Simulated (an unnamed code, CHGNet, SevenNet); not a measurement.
## How well does each level of theory give the elastic constant C44 of graphite?

Reference value: 5 ± 3 GPa (measured, temperature not stated, not corrected to a static lattice, our sources range from 4.00 to 5.05; as tabulated in Savini et al. (2010), arXiv:1008.3639).

```csv
level (code),value (GPa),cell (Å³/atom),difference (%)
CHGNet 0.3.0,3.12,10.13,-38
SevenNet-0,2.33,11.30,-53
SevenNet-l3i5,1.27,10.63,-75
LDA (unnamed code),4.32,8.61,-13.6
PBE (unnamed code),3.05,8.76,-39
PBEsol (unnamed code),1.59,9.53,-68
r²SCAN (unnamed code),2.54,9.22,-49
```

Leaving aside CHGNet 0.3.0 (doubt noted below), SevenNet-0 (doubt noted below), SevenNet-l3i5 (doubt noted below): The levels aren't ranked against this reference (sources at odds).

The reference isn't brought to a static lattice, while the calculations are for one, so the differences are not the levels' errors alone. A static lattice is as a rule stiffer than a warm one, by over a tenth in soft solids.  CHGNet 0.3.0, SevenNet-0, SevenNet-l3i5: the layers lie much too far apart (c is 7.68, 8.57 and 8.06 Å, against 6.71 Å measured), as can be expected of potentials trained on PBE data, which lack dispersion. LDA: LDA has no dispersion term either, though it tends to give short spacings of layers, chains or molecules. PBEsol, r²SCAN: the cell comes from a level without a dispersion term, which matters for the spacing of layers, chains or molecules. Values are at the level's own equilibrium cell; PBE at the measured cell. Cutoffs differ between the levels. The unnamed code's density-functional and Hartree–Fock values are scalar-relativistic unless marked +SOC, with PAW data made under PBE.

Machine-learned potentials (CHGNet 0.3.0, SevenNet-0, SevenNet-l3i5) are trained on DFT data: a solid inside that data is no test of them.

Differences are worked out from the printed values.

The unnamed code is a quantum-chemistry and plane-wave program.
